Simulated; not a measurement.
GaS (P6₃/mmc, No. 194) was calculated with dielectric-dependent PBEsol hybrid (plane waves, PAW).

Run with plane-wave cutoff 460 eV, 9×9×2 k mesh (along the axes of the cell as run), Fermi–Dirac smearing 0.01 eV, exact-exchange fraction 0.150 as found, scalar-relativistic PAW data made under PBE.

Cell (measured lattice):

```cif
data_Ga4S4
_chemical_formula_sum 'Ga4 S4'
_space_group_name_H-M_alt 'P63/mmc'
_space_group_IT_number 194
_space_group_name_Hall '-P 6c 2c'
_cell_length_a 3.58500
_cell_length_b 3.58500
_cell_length_c 15.50000
_cell_angle_alpha 90.000
_cell_angle_beta 90.000
_cell_angle_gamma 120.000
loop_
_atom_site_label
_atom_site_type_symbol
_atom_site_symmetry_multiplicity
_atom_site_Wyckoff_symbol
_atom_site_fract_x
_atom_site_fract_y
_atom_site_fract_z
_atom_site_occupancy
Ga1 Ga 4 f 0.33333 0.66667 0.17000 1
S1 S 4 f 0.66667 0.33333 0.10000 1
```

Q: What does this level give for the band gap and smallest direct gap on the k points sampled?

A: 
- band gap = 2.29 eV (indirect)
- smallest direct gap on the k points sampled = 2.50 eV

Measured, for comparison: band gap 2.5 eV (temperature not stated, not corrected to a static lattice, compiled measured gap; kind and temperature not stated; as tabulated in Kothakonda et al. (2022), arXiv:2208.02841).

Note: cell and atoms aren't relaxed at this level (pressure -1.6 GPa).

Spin–orbit coupling is not included.

The computed numbers hold no vibrational or temperature effects.

Computing time: very roughly 9 core-minutes.
